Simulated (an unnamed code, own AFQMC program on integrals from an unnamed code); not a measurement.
**AlPH (doublet): quantum Monte Carlo beside coupled cluster at angle P2–Al1–H3 = 124.8°, cc-pVDZ**

Aim: compute AlPH (doublet) with auxiliary-field quantum Monte Carlo on the same integrals as coupled cluster, and set the energies side by side.

The runs use the unnamed code, Gaussian basis, and an in-house AFQMC program on its integrals; all values are calculated; cc-pVDZ, frozen cores.

Plan: PBE (unrestricted); r2SCAN (unrestricted); PBE0 (unrestricted); B3LYP (unrestricted); wB97M-V (unrestricted); B2PLYP (unrestricted); CCSD(T) on UHF; CCSDT(Q) on UHF; Phaseless AFQMC, CISD trial on UHF; Phaseless AFQMC, single-determinant trial on UHF; Free-projection AFQMC, CISD trial on UHF; Phaseless AFQMC, CID trial on UHF.

6 further runs of the same task are left out: 6 that didn't finish. Runs told in other sessions of the task aren't counted.

## (1) What is computed

The geometry derives from a PBE0/def2-TZVP stationary point (not a proven minimum). One angle is set to the value named; bond lengths are kept.

3 atoms, charge 0, spin multiplicity 2.

Atoms are counted from 1 here; the program's logs count them from 0.

Bond lengths: Al1–P2 2.144 Å, Al1–H3 1.581 Å. Angles: P2–Al1–H3 124.8°.

Geometry (Å):

```
Al   -0.5344    0.0000    0.9742
P     0.4590    0.0000   -0.9260
H     0.1983    0.0000    2.3757
```

## (2) PBE (unrestricted)

File in.yaml:

```yaml
crystal:
  periodic: [false, false, false]
  atoms:
    - {symbol: Al, position_ang: [-0.534363, 0.000000, 0.974229]}
    - {symbol: P, position_ang: [0.459036, 0.000000, -0.925969]}
    - {symbol: H, position_ang: [0.198293, 0.000000, 2.375671]}
basis:
  gaussian: {orbitals: cc-pVDZ}
magnetization: {spin_polarized: true, initial_magnetization: 1}
hamiltonian: {xc: {name: PBE}}
output: {orbitals: {seedname: orbitals}}
```

Command:

```
$ dft run in.yaml --threads 1 --pin off --events-out ev --progress --plain --max-ram 1382MiB
```

Standard output:

```text
Functional definition: PBE
  name "PBE"
  cite "Perdew, Burke & Ernzerhof, Phys. Rev. Lett. 77, 3865 (1996) doi:10.1103/PhysRevLett.77.3865"
  parent pbe
  parameter kappa = 0.804
  parameter beta = 0.06672455060314922
  exchange = pbe_x(kappa = kappa, mu = beta*pi^2/3)
  correlation = pbe_c(beta = beta)
416 factors; integrals over basis functions are off by at most 9.9e-4 eV
mean field evaluation 1: about -15888.8767 eV, gradient 1.5e1 eV
mean field evaluation 2: about -15861.0243 eV, gradient 4.9e1 eV
mean field evaluation 4: about -15891.1128 eV, gradient 4.9e0 eV
mean field evaluation 8: about -15891.3544 eV, gradient 2.2e-1 eV
mean field evaluation 16: about -15891.3549 eV, gradient 1.1e-4 eV
mean field evaluation 32: about -15889.9715 eV, gradient 1.0e-3 eV
mean field evaluation 64: about -15891.3344 eV, gradient 8.0e-2 eV
mean field evaluation 96: about -15888.1183 eV, gradient 1.1e1 eV
mean field evaluation 128: about -15891.3549 eV, gradient 3.0e-6 eV
mean field -15891.35493436 eV, -583.9965222903 hartree, gradient 3.0e-6 eV, S^2 0.755068; 14 other end points of the search recorded, 0 dependent functions left out
reference -15891.35496503 eV, -583.9965234175 hartree; 15, 14 occupied and 26, 27 virtual orbitals, 416 factors
Total energy: -15891.35496503 eV, -583.9965234175 hartree
```

It took 16 s on 1 thread of AMD EPYC, shared host.

From the report: ⟨S²⟩ of the determinant 0.755 (pure doublet: 0.75).

## (3) r2SCAN (unrestricted)

in.yaml, as its differences from that of step 2:

```diff
@@ -9,3 +9,2 @@
 magnetization: {spin_polarized: true, initial_magnetization: 1}
-hamiltonian: {xc: {name: PBE}}
-output: {orbitals: {seedname: orbitals}}
+hamiltonian: {xc: {name: r2SCAN}}
```

Same command.

Standard output, shortened:

```text
Functional definition: r2SCAN
  name "r2SCAN"
  cite "Furness, Kaplan, Ning, Perdew & Sun, J. Phys. Chem. Lett. 11, 8208 (2020) doi:10.1021/acs.jpclett.0c02405"
  cite "Furness, Kaplan, Ning, Perdew & Sun, J. Phys. Chem. Lett. 11, 9248 (2020) doi:10.1021/acs.jpclett.0c03077"
  parent r2scan
[...]
416 factors; integrals over basis functions are off by at most 9.9e-4 eV
[...]
mean field -15897.89553338 eV, -584.2368848712 hartree, gradient 7.1e-6 eV, S^2 1.011215; 10 other end points of the search recorded, 0 dependent functions left out
reference -15897.89554563 eV, -584.2368853212 hartree; 15, 14 occupied and 26, 27 virtual orbitals, 416 factors
Total energy: -15897.89554563 eV, -584.2368853212 hartree
```

Wall time 39 s (1 thread of AMD EPYC, shared host).

From the report: ⟨S²⟩ of the determinant 1.011 (pure doublet: 0.75).

## (4) PBE0 (unrestricted)

in.yaml, as its differences from that of step 3:

```diff
@@ -9,2 +9,3 @@
 magnetization: {spin_polarized: true, initial_magnetization: 1}
-hamiltonian: {xc: {name: r2SCAN}}
+hamiltonian: {xc: {name: PBE0}}
+output: {orbitals: {seedname: orbitals}}
```

Same command.

Standard output, shortened:

```text
Functional definition: PBE0
  name "PBE0"
  cite "Adamo & Barone, J. Chem. Phys. 110, 6158 (1999) doi:10.1063/1.478522"
  cite "Perdew, Burke & Ernzerhof, Phys. Rev. Lett. 77, 3865 (1996) doi:10.1103/PhysRevLett.77.3865"
  parent pbe
[...]
416 factors; integrals over basis functions are off by at most 9.9e-4 eV
[...]
mean field -15892.72347260 eV, -584.0468151432 hartree, gradient 1.8e-6 eV, S^2 1.009463; 8 other end points of the search recorded, 0 dependent functions left out
reference -15892.72349719 eV, -584.0468160467 hartree; 15, 14 occupied and 26, 27 virtual orbitals, 416 factors
Total energy: -15892.72349719 eV, -584.0468160467 hartree
```

Wall time 13 s (1 thread of AMD EPYC, shared host).

From the report: ⟨S²⟩ of the determinant 1.009 (pure doublet: 0.75).

## (5) B3LYP (unrestricted)

in.yaml, as its differences from that of step 4:

```diff
@@ -9,3 +9,2 @@
 magnetization: {spin_polarized: true, initial_magnetization: 1}
-hamiltonian: {xc: {name: PBE0}}
-output: {orbitals: {seedname: orbitals}}
+hamiltonian: {xc: {name: B3LYP}}
```

The command is unchanged.

Standard output, shortened:

```text
Functional definition: B3LYP
  name "B3LYP"
  cite "Stephens, Devlin, Chabalowski & Frisch, J. Phys. Chem. 98, 11623 (1994) doi:10.1021/j100096a001"
  cite "Becke, Phys. Rev. A 38, 3098 (1988) doi:10.1103/PhysRevA.38.3098"
  cite "Lee, Yang & Parr, Phys. Rev. B 37, 785 (1988) doi:10.1103/PhysRevB.37.785"
  cite "Vosko, Wilk & Nusair, Can. J. Phys. 58, 1200 (1980) doi:10.1139/p80-159"
[...]
416 factors; integrals over basis functions are off by at most 9.9e-4 eV
[...]
mean field -15900.44624210 eV, -584.3306216878 hartree, gradient 2.2e-6 eV, S^2 0.881438; 5 other end points of the search recorded, 0 dependent functions left out
reference -15900.44644608 eV, -584.3306291839 hartree; 15, 14 occupied and 26, 27 virtual orbitals, 416 factors
Total energy: -15900.44644608 eV, -584.3306291839 hartree
```

It took 13 s on 1 thread of AMD EPYC, shared host.

From the report: ⟨S²⟩ of the determinant 0.881 (pure doublet: 0.75).

## (6) wB97M-V (unrestricted)

in.yaml, as its differences from that of step 5:

```diff
@@ -9,2 +9,3 @@
 magnetization: {spin_polarized: true, initial_magnetization: 1}
-hamiltonian: {xc: {name: B3LYP}}
+hamiltonian: {xc: {name: wB97M-V}}
+output: {orbitals: {seedname: orbitals}}
```

Launched as before.

Standard output, shortened:

```text
Functional definition: wB97M-V
  name "wB97M-V"
  cite "Mardirossian & Head-Gordon, J. Chem. Phys. 144, 214110 (2016) doi:10.1063/1.4952647"
  cite "Becke, J. Chem. Phys. 107, 8554 (1997) doi:10.1063/1.475007"
  cite "Vydrov & Van Voorhis, J. Chem. Phys. 133, 244103 (2010) doi:10.1063/1.3521275"
  # Of w^i u^j: cxij and so on, Table III.
[...]
  gx(w, u) = 1 - cx + cx01*u + cx10*w
  gss(w, u) = css00 + css04*u^4 + css10*w + css20*w^2 + css43*w^4*u^3
  gos(w, u) = cos00 + cos10*w + (cos20 + cos21*u)*w^2 + (cos60 + cos61*u)*w^6
[...]
      + integral(e_c_pw_mod_opposite_spin*gos(b97_w_opposite, b97_u_opposite)) + vv10(b, c)
416 factors; integrals over basis functions are off by at most 9.9e-4 eV
137 factors; integrals over basis functions are off by at most 1.9e-5 eV
[...]
mean field -15898.22556223 eV, -584.2490132076 hartree, gradient 2.2e-6 eV, S^2 0.837498; 7 other end points of the search recorded, 0 dependent functions left out
reference -15898.22559886 eV, -584.2490145537 hartree; 15, 14 occupied and 26, 27 virtual orbitals, 416 factors
Total energy: -15898.22559886 eV, -584.2490145537 hartree
```

Wall time 59 s (1 thread of AMD EPYC, shared host).

From the report: ⟨S²⟩ of the determinant 0.837 (pure doublet: 0.75).

## (7) B2PLYP (unrestricted)

in.yaml, as its differences from that of step 6:

```diff
@@ -9,3 +9,3 @@
 magnetization: {spin_polarized: true, initial_magnetization: 1}
-hamiltonian: {xc: {name: wB97M-V}}
-output: {orbitals: {seedname: orbitals}}
+hamiltonian: {xc: {name: B2PLYP}}
+correlation: {electrons: outside_noble_gas}
```

Same command.

Standard output, shortened:

```text
Functional definition: B2PLYP
  name "B2PLYP"
  cite "Grimme, J. Chem. Phys. 124, 034108 (2006) doi:10.1063/1.2148954"
  cite "Becke, Phys. Rev. A 38, 3098 (1988) doi:10.1103/PhysRevA.38.3098"
  cite "Lee, Yang & Parr, Phys. Rev. B 37, 785 (1988) doi:10.1103/PhysRevB.37.785"
[...]
416 factors; integrals over basis functions are off by at most 9.9e-4 eV
[...]
mean field -15891.11319732 eV, -583.9876386182 hartree, gradient 2.1e-6 eV, S^2 1.229775; 13 other end points of the search recorded, 0 dependent functions left out
10 core orbitals not correlated: weight in the atoms' cores, before any rotation towards them, 1.000 or more for the frozen orbitals, at most 0.000 for the correlated occupied ones
reference -15891.11332704 eV, -583.9876433852 hartree; 5, 4 occupied and 26, 27 virtual orbitals, 416 factors
second order -4.76880669 eV of doubles, -0.00000000 eV of singles
Total energy: -15892.40090484 eV, -584.0349609968 hartree
```

It took 35 s on 1 thread of AMD EPYC, shared host.

From the report: ⟨S²⟩ of the determinant 1.230 (pure doublet: 0.75).

## (8) CCSD(T) on UHF

in.yaml, as its differences from that of step 7:

```diff
@@ -9,3 +9,2 @@
 magnetization: {spin_polarized: true, initial_magnetization: 1}
-hamiltonian: {xc: {name: B2PLYP}}
-correlation: {electrons: outside_noble_gas}
+correlation: {method: ccsd_t, electrons: outside_noble_gas, hamiltonian_folder: ham}
```

Launched as before.

Standard output, shortened:

```text
Functional definition: HF
  name "HF"
  cite "Fock, Z. Phys. 61, 126 (1930) doi:10.1007/BF01340294"
  parent pbe
[...]
416 factors; integrals over basis functions are off by at most 9.9e-4 eV
[...]
mean field -15869.18513933 eV, -583.1817973502 hartree, gradient 1.7e-6 eV, S^2 1.548563; 31 other end points of the search recorded, 0 dependent functions left out
determinant -15869.18513933 eV, -583.1817973502 hartree, with singles and doubles -15873.57615454 eV, -583.3431641829 hartree
determinant -15868.85955808 eV, -583.1698324602 hartree, with singles and doubles -15873.43861490 eV, -583.3381096945 hartree
determinant -15868.58890458 eV, -583.1598861276 hartree, with singles and doubles -15873.54287378 eV, -583.3419411376 hartree
determinant -15868.55085231 eV, -583.1584877322 hartree, with singles and doubles -15873.55604136 eV, -583.3424250373 hartree
[...]
determinant -15868.85955808 eV, -583.1698324602 hartree, with singles and doubles -15873.51554835 eV, -583.3409369466 hartree
determinant -15868.58890458 eV, -583.1598861276 hartree, with singles and doubles -15873.55795171 eV, -583.3424952413 hartree
determinant -15868.55085231 eV, -583.1584877322 hartree, with singles and doubles -15873.56529436 eV, -583.3427650788 hartree
determinant -15868.54879864 eV, -583.1584122613 hartree, with singles and doubles -15873.57173407 eV, -583.3430017336 hartree
10 core orbitals not correlated: weight in the atoms' cores, before any rotation towards them, 1.000 or more for the frozen orbitals, at most 0.000 for the correlated occupied ones
reference -15868.54879864 eV, -583.1584122612 hartree; 5, 4 occupied and 26, 27 virtual orbitals, 416 factors
second order -4.19928949 eV of doubles, -0.00000000 eV of singles
cycle   1  -5.02293152 eV  change    3.9e-6 eV  update   5.7e-6
perturbative correction -0.25332156 eV, -0.0093093956 hartree
Total energy: -15873.82505171 eV, -583.3523109854 hartree
```

Run time: 32 s. Hardware: 1 thread of AMD EPYC, shared host.

From the report: ⟨S²⟩ of the determinant 0.821 (pure doublet: 0.75); correlation -5.2763 eV; T1 0.039; largest double amplitude 0.09.

This run also writes the integrals to the folder ham.

## (9) CCSDT(Q) on UHF

in.yaml, as its differences from that of step 8:

```diff
@@ -9,2 +9,2 @@
 magnetization: {spin_polarized: true, initial_magnetization: 1}
-correlation: {method: ccsd_t, electrons: outside_noble_gas, hamiltonian_folder: ham}
+correlation: {method: ccsdt_q, electrons: outside_noble_gas}
```

Launched as before.

Standard output, shortened:

```text
Functional definition: HF
  name "HF"
  cite "Fock, Z. Phys. 61, 126 (1930) doi:10.1007/BF01340294"
  parent pbe
[...]
762 factors; integrals over basis functions are off by at most 1.5e-7 eV
[...]
mean field -15869.18519028 eV, -583.1817992227 hartree, gradient 1.6e-6 eV, S^2 1.548565; 31 other end points of the search recorded, 0 dependent functions left out
determinant -15869.18519028 eV, -583.1817992227 hartree, with singles and doubles -15873.57620243 eV, -583.3431659430 hartree
determinant -15868.85961252 eV, -583.1698344607 hartree, with singles and doubles -15873.43866417 eV, -583.3381115052 hartree
determinant -15868.58895548 eV, -583.1598879979 hartree, with singles and doubles -15873.54292330 eV, -583.3419429575 hartree
determinant -15868.55089900 eV, -583.1584894481 hartree, with singles and doubles -15873.55609310 eV, -583.3424269387 hartree
[...]
determinant -15868.58895548 eV, -583.1598879979 hartree, with singles and doubles -15873.55800177 eV, -583.3424970810 hartree
determinant -15868.55089900 eV, -583.1584894481 hartree, with singles and doubles -15873.56534500 eV, -583.3427669399 hartree
determinant -15868.54884525 eV, -583.1584139742 hartree, with singles and doubles -15873.57178408 eV, -583.3430035714 hartree
10 core orbitals not correlated: weight in the atoms' cores, before any rotation towards them, 1.000 or more for the frozen orbitals, at most 0.000 for the correlated occupied ones
reference -15868.54884525 eV, -583.1584139742 hartree; 5, 4 occupied and 26, 27 virtual orbitals, 762 factors
second order -4.19931742 eV of doubles, -0.00000000 eV of singles
cycle   1  -4.69818485 eV  change   -5.0e-1 eV  update   1.1e-1
[...]
cycle  27  -5.32712874 eV  change   -2.9e-7 eV  update   8.4e-7
perturbative correction -0.02723539 eV, -0.0010008821 hartree
Total energy: -15873.90320938 eV, -583.3551832268 hartree
```

Run time: 63 s. Hardware: 1 thread of AMD EPYC, shared host.

From the report: ⟨S²⟩ of the determinant 0.821 (pure doublet: 0.75); correlation -5.3544 eV; T1 0.044; largest double amplitude 0.11.

[end of part 1 of 2]
